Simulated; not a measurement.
According to DFT-r²SCAN with PAW potentials, GaS in the hexagonal phase (P6_3/mmc; Ga on 4f, S on 4f) relaxes to a = 3.595 Å, c = 16.127 Å. Ga has 3 nearest neighbours from 2.33 Å (trigonal pyramidal); S has 3 nearest neighbours from 2.33 Å (trigonal pyramidal). Against the elements it lies at -0.78 eV/atom, with no fitted shifts.

It is gapped at this level: 2.12 eV (indirect). The valence maximum lies at Γ and the conduction minimum at M (3 equivalent valleys).

Measured, for comparison: gap (eV) 2.50 [compiled measured gap; temperature not stated; as given in Manish Kothakonda, Aaron D. Kaplan, Eric B. Isaacs et al., ACS Materials Au (2022), arXiv:2208.02841] against 2.12 (no spin–orbit coupling). The calculation is for a static lattice.

The r²SCAN relaxation kept the symmetry of its start. A crystal of weakly bound layers computed without a dispersion correction: the cell and the soft elastic constants depend strongly on that. The references are the lowest solids computed at this level, not always the standard phases. Spin–orbit coupling is left out wherever it is not named.

Potentials: the earlier of the program's two PAW sets. The files were generated under PBE; for other functionals the program regenerates the frozen cores, and for LDA and PBEsol the local potential too.
